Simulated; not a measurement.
**AlH4 (doublet): correlated methods under varied settings at distance Al1–H4 along a hydrogen transfer = 1.883 Å**

Aim: run AlH4 (doublet) at one geometry under a spread of methods and options, and see what each costs and gives.

Program: an electronic-structure code, Gaussian basis. Level of theory: the settings change from run to run. These are calculated values, not measurements.

6 further runs of the same task are left out: 1 for a mislabelled method, 4 that didn't finish, 1 set aside as unsound or not needed.

**1. The geometry**

The geometry derives from fragments relaxed apart (PBE0/def2-TZVP) and kept rigid, so it is no stationary point. A hydrogen atom is moved between rigid fragments.

5 atoms, charge 0, spin multiplicity 2.

Atoms are counted from 1 here; the program's logs count them from 0.

Bond lengths: Al1–H2 1.586 Å, Al1–H3 1.586 Å, Al1–H4 1.883 Å. Angles: H2–Al1–H3 120.0°, H2–Al1–H4 120.0°, H3–Al1–H4 120.0°.

Geometry (Å):

```xyz
5

Al   -0.1079    0.0000    0.0000
H    -0.9009    1.3734    0.0000
H    -0.9009   -1.3734    0.0000
H     1.7751    0.0000    0.0000
H     2.9161    0.0000    0.0000
```

**2. NEVPT2(5,3)/6-31G**

The input, in.yaml:

```yaml
crystal:
  periodic: [false, false, false]
  atoms:
    - {symbol: Al, position_ang: [-0.107938, 0.000000, 0.000000]}
    - {symbol: H, position_ang: [-0.900862, 1.373384, 0.000000]}
    - {symbol: H, position_ang: [-0.900862, -1.373384, 0.000000]}
    - {symbol: H, position_ang: [1.775062, 0.000000, 0.000000]}
    - {symbol: H, position_ang: [2.916062, 0.000000, 0.000000]}
basis:
  gaussian: {orbitals: 6-31G}
magnetization: {spin_polarized: false, initial_magnetization: 1}
correlation: {method: sc_nevpt2, electrons: outside_noble_gas, active_space: {window: {electrons: 5, orbitals: 3}}}
accuracy: high
```

Command:

```bash
dft run in.yaml --threads 1 --pin off --events-out ev --progress --plain --max-ram 2393MiB
```

The log of the run:

```text
Functional definition: HF
  name "HF"
  cite "Fock, Z. Phys. 61, 126 (1930) doi:10.1007/BF01340294"
  parent pbe
  exchange = exact_x
  correlation = 0
468 factors; integrals over basis functions are off by at most 5.4e-9 eV
mean field evaluation 1: about -6640.6821 eV, gradient 6.2e0 eV
mean field evaluation 2: about -6640.6855 eV, gradient 6.3e0 eV
mean field evaluation 4: about -6641.1892 eV, gradient 7.9e-1 eV
mean field evaluation 8: about -6641.2319 eV, gradient 6.0e-2 eV
mean field -6641.23198912 eV, -244.0607740116 hartree, gradient 1.6e-8 eV, S^2 0.750000; 0 other end points of the search recorded, 0 dependent functions left out
reference -6641.23198912 eV, -244.0607740116 hartree; 9, 8 occupied and 12, 13 virtual orbitals, 468 factors
state -6641.23198912 eV, -244.0607740116 hartree
state -6641.23198912 eV, -244.0607740116 hartree; corrected -6642.58515636 eV, -244.1105019901 hartree
WARN: 2 active orbitals are nearly empty or full. The corrections depend on them more than the energy does, and are more stable in an active space without them
Total energy: -6642.58515636 eV, -244.1105019901 hartree
```

Wall time 0.63 s (1 thread of AMD EPYC 7R43, shared host).

From the report: 2 determinants; active occupations 2.00, 2.00, 1.00. The report marks this result as in doubt.

**3. CCSD on ROHF/6-31++G****

Edit in.yaml of step 2 so:

```diff
@@ -9,5 +9,4 @@
 basis:
-  gaussian: {orbitals: 6-31G}
+  gaussian: {orbitals: "6-31++G**"}
 magnetization: {spin_polarized: false, initial_magnetization: 1}
-correlation: {method: sc_nevpt2, electrons: outside_noble_gas, active_space: {window: {electrons: 5, orbitals: 3}}}
-accuracy: high
+correlation: {method: ccsd, electrons: outside_noble_gas}
```

The command is unchanged.

The log of the run (excerpt; [...] marks lines left out):

```text
Functional definition: HF
  name "HF"
  cite "Fock, Z. Phys. 61, 126 (1930) doi:10.1007/BF01340294"
  parent pbe
[...]
410 factors; integrals over basis functions are off by at most 1.6e-3 eV
[...]
mean field -6642.04847603 eV, -244.0907793521 hartree, gradient 9.2e-7 eV, S^2 0.750000; 1 other end points of the search recorded, 0 dependent functions left out
determinant -6642.04847603 eV, -244.0907793521 hartree, with singles and doubles -6645.11624940 eV, -244.2035179439 hartree
determinant -6639.78227462 eV, -244.0074979862 hartree, with singles and doubles -6643.21691441 eV, -244.1337186705 hartree
5 core orbitals not correlated: weight in the atoms' cores, before any rotation towards them, 1.000 or more for the frozen orbitals, at most 0.000 for the correlated occupied ones
reference -6642.04847603 eV, -244.0907793521 hartree; 4, 3 occupied and 38, 39 virtual orbitals, 410 factors
second order -2.24152361 eV of doubles, -0.10465296 eV of singles
cycle   1  -3.01927195 eV  change   -1.9e-1 eV  update   1.9e-2
[...]
cycle   9  -3.03202166 eV  change   -2.5e-6 eV  update   6.5e-6
Total energy: -6645.08049769 eV, -244.2022040929 hartree
```

Run time: 1.6 s. Hardware: 1 thread of AMD EPYC 7R43, shared host.

From the report: correlation -3.0320 eV; T1 0.033; largest double amplitude 0.05.

**4. CISD/def2-mTZVP**

Edit in.yaml of step 3 so:

```diff
@@ -9,4 +9,5 @@
 basis:
-  gaussian: {orbitals: "6-31++G**"}
+  gaussian: {orbitals: def2-mTZVP}
 magnetization: {spin_polarized: false, initial_magnetization: 1}
-correlation: {method: ccsd, electrons: outside_noble_gas}
+correlation: {active_space: {ras: {orbitals: [3, 1, 25], electrons: 7, max_holes: 2, max_particles: 2}, fixed_orbitals: true}}
+output: {forces: true}
```

Same command.

The log of the run (excerpt; [...] marks lines left out):

```text
Functional definition: HF
  name "HF"
  cite "Fock, Z. Phys. 61, 126 (1930) doi:10.1007/BF01340294"
  parent pbe
[...]
340 factors; integrals over basis functions are off by at most 6.1e-4 eV
[...]
mean field -6642.34087162 eV, -244.1015246916 hartree, gradient 3.2e-6 eV, S^2 0.750000; 0 other end points of the search recorded, 0 dependent functions left out
reference -6642.34087162 eV, -244.1015246916 hartree; 9, 8 occupied and 25, 26 virtual orbitals, 340 factors
state -6644.63759004 eV, -244.1859275370 hartree
[...]
Total energy: -6644.63759004 eV, -244.1859275370 hartree
Atom 0 at    -0.107938     0.000000     0.000000 Å, force     0.560584     0.000000     0.000000 eV/Å
Atom 1 at    -0.900862     1.373384     0.000000 Å, force    -0.069432     0.133369     0.000000 eV/Å
Atom 2 at    -0.900862    -1.373384     0.000000 Å, force    -0.069432    -0.133369     0.000000 eV/Å
Atom 3 at     1.775062     0.000000     0.000000 Å, force     0.590828     0.000000    -0.000000 eV/Å
Atom 4 at     2.916062     0.000000     0.000000 Å, force    -1.012547    -0.000000     0.000000 eV/Å
Dipole moment:    -0.134992    -0.000000     0.000000 e Å
```

It took 1.7 s on 1 thread of AMD EPYC 7R43, shared host.

From the report: 5,263 determinants.

**5. HF/6-31G**

The input, in.yaml:

```yaml
crystal:
  periodic: [false, false, false]
  atoms:
    - {symbol: Al, position_ang: [-0.107938, 0.000000, 0.000000]}
    - {symbol: H, position_ang: [-0.900862, 1.373384, 0.000000]}
    - {symbol: H, position_ang: [-0.900862, -1.373384, 0.000000]}
    - {symbol: H, position_ang: [1.775062, 0.000000, 0.000000]}
    - {symbol: H, position_ang: [2.916062, 0.000000, 0.000000]}
basis:
  gaussian: {orbitals: 6-31G}
magnetization: {spin_polarized: true, initial_magnetization: 1}
hamiltonian: {xc: hf}
accuracy: high
output: {forces: true, orbitals: {seedname: orbitals}}
```

The command is unchanged.

The log of the run (excerpt; [...] marks lines left out):

```text
Functional definition: HF
  name "HF"
  cite "Fock, Z. Phys. 61, 126 (1930) doi:10.1007/BF01340294"
  parent pbe
[...]
468 factors; integrals over basis functions are off by at most 5.4e-9 eV
[...]
mean field -6641.46551279 eV, -244.0693558480 hartree, gradient 2.6e-8 eV, S^2 0.797287; 0 other end points of the search recorded, 0 dependent functions left out
[...]
reference -6641.46551279 eV, -244.0693558480 hartree; 9, 8 occupied and 12, 13 virtual orbitals, 468 factors
Total energy: -6641.46551279 eV, -244.0693558480 hartree
Atom 0 at    -0.107938     0.000000     0.000000 Å, force     0.733757    -0.000000     0.000000 eV/Å
Atom 1 at    -0.900862     1.373384     0.000000 Å, force    -0.137444     0.238127    -0.000000 eV/Å
Atom 2 at    -0.900862    -1.373384     0.000000 Å, force    -0.137444    -0.238127     0.000000 eV/Å
Atom 3 at     1.775062     0.000000     0.000000 Å, force     0.269029     0.000000    -0.000000 eV/Å
Atom 4 at     2.916062     0.000000     0.000000 Å, force    -0.727897     0.000000     0.000000 eV/Å
Dipole moment:    -0.100306    -0.000000    -0.000000 e Å
```

Run time: 0.57 s. Hardware: 1 thread of AMD EPYC 7R43, shared host.

From the report: ⟨S²⟩ of the determinant 0.797 (pure doublet: 0.75).

**6. CISD/6-31G***

Edit in.yaml of step 5 so:

```diff
@@ -9,6 +9,5 @@
 basis:
-  gaussian: {orbitals: 6-31G}
-magnetization: {spin_polarized: true, initial_magnetization: 1}
-hamiltonian: {xc: hf}
-accuracy: high
-output: {forces: true, orbitals: {seedname: orbitals}}
+  gaussian: {orbitals: "6-31G*"}
+magnetization: {spin_polarized: false, initial_magnetization: 1}
+correlation: {active_space: {ras: {orbitals: [3, 1, 18], electrons: 7, max_holes: 2, max_particles: 2}, fixed_orbitals: true}}
+output: {forces: true}
```

The command is unchanged.

The log of the run (excerpt; [...] marks lines left out):

```text
Functional definition: HF
  name "HF"
  cite "Fock, Z. Phys. 61, 126 (1930) doi:10.1007/BF01340294"
  parent pbe
[...]
293 factors; integrals over basis functions are off by at most 6.4e-4 eV
[...]
mean field -6641.85574137 eV, -244.0836964837 hartree, gradient 2.5e-6 eV, S^2 0.750000; 0 other end points of the search recorded, 0 dependent functions left out
reference -6641.85574137 eV, -244.0836964837 hartree; 9, 8 occupied and 18, 19 virtual orbitals, 293 factors
state -6644.18184535 eV, -244.1691792283 hartree
[...]
Total energy: -6644.18184535 eV, -244.1691792283 hartree
Atom 0 at    -0.107938     0.000000     0.000000 Å, force     0.605644     0.000000    -0.000000 eV/Å
Atom 1 at    -0.900862     1.373384     0.000000 Å, force    -0.104630     0.184052     0.000000 eV/Å
Atom 2 at    -0.900862    -1.373384     0.000000 Å, force    -0.104630    -0.184052     0.000000 eV/Å
Atom 3 at     1.775062     0.000000     0.000000 Å, force     0.557896     0.000000     0.000000 eV/Å
Atom 4 at     2.916062     0.000000     0.000000 Å, force    -0.954279     0.000000    -0.000000 eV/Å
Dipole moment:    -0.131551    -0.000000    -0.000000 e Å
```

Run time: 1.2 s. Hardware: 1 thread of AMD EPYC 7R43, shared host.

From the report: 2,652 determinants.

**7. CCSDT(Q)/B on ROHF/6-31G**

Edit in.yaml of step 6 so:

```diff
@@ -9,5 +9,4 @@
 basis:
-  gaussian: {orbitals: "6-31G*"}
+  gaussian: {orbitals: 6-31G}
 magnetization: {spin_polarized: false, initial_magnetization: 1}
-correlation: {active_space: {ras: {orbitals: [3, 1, 18], electrons: 7, max_holes: 2, max_particles: 2}, fixed_orbitals: true}}
-output: {forces: true}
+correlation: {method: ccsdt_q_b, electrons: outside_noble_gas, diis_vectors: 12}
```

The command is unchanged.

The log of the run (excerpt; [...] marks lines left out):

```text
Functional definition: HF
  name "HF"
  cite "Fock, Z. Phys. 61, 126 (1930) doi:10.1007/BF01340294"
  parent pbe
[...]
450 factors; integrals over basis functions are off by at most 8.5e-8 eV
[...]
mean field -6641.23198912 eV, -244.0607740114 hartree, gradient 3.0e-6 eV, S^2 0.750000; 1 other end points of the search recorded, 0 dependent functions left out
determinant -6641.23198912 eV, -244.0607740114 hartree, with singles and doubles -6643.30466128 eV, -244.1369433084 hartree
determinant -6639.17862670 eV, -243.9853143342 hartree, with singles and doubles -6641.67848403 eV, -244.0771823966 hartree
5 core orbitals not correlated: weight in the atoms' cores, before any rotation towards them, 1.000 or more for the frozen orbitals, at most 0.000 for the correlated occupied ones
reference -6641.23198912 eV, -244.0607740114 hartree; 4, 3 occupied and 12, 13 virtual orbitals, 450 factors
second order -1.31548645 eV of doubles, -0.10136240 eV of singles
cycle   1  -1.81500533 eV  change   -3.9e-1 eV  update   6.3e-2
[...]
cycle  14  -2.11080564 eV  change   -5.1e-7 eV  update   3.6e-7
perturbative correction -0.00103759 eV, -0.0000381307 hartree
Total energy: -6643.34383235 eV, -244.1383828186 hartree
```

Run time: 2.8 s. Hardware: 1 thread of AMD EPYC 7R43, shared host.

From the report: correlation -2.1118 eV; T1 0.036; largest double amplitude 0.06.

**8. All runs side by side**

Where basis and cores are those of an earlier FCI/6-31G run (-6643.3444 eV), and the state is the same kind, the miss against it is given. † marks a result that the program doubts.

| level | correlated | functions | energy (eV) | from FCI (meV) | time |
| --- | --- | --- | --- | --- | --- |
| NEVPT2(5,3)/6-31G † | outside noble gas | 21 | -6642.5852 | 759.3 | 0.63 s |
| CCSD on ROHF/6-31++G** | outside noble gas | 47 | -6645.0805 |  | 1.6 s |
| CISD/def2-mTZVP | outside noble gas | 34 | -6644.6376 |  | 1.7 s |
| HF/6-31G |  | 21 | -6641.4655 | 1878.9 | 0.57 s |
| CISD/6-31G* | outside noble gas | 27 | -6644.1818 |  | 1.2 s |
| CCSDT(Q)/B on ROHF/6-31G | outside noble gas | 21 | -6643.3438 | 0.6 | 2.8 s |

**9. Summary of results**

| quantity | value |
| --- | --- |
| runs | 6 |
| quickest | HF/6-31G, 0.57 s |
| slowest | CCSDT(Q)/B on ROHF/6-31G, 2.8 s |

In words: Total energies in different bases, with other cores or another treatment of relativity can't be set against each other. CCSDT(Q)/B on ROHF/6-31G took 5 times as long as HF/6-31G; the jobs differ in more than the method. Among the correlated runs with a miss given, it spans +1 to +759 meV. Hartree-Fock, CASSCF and CASCI lack dynamic correlation by design.
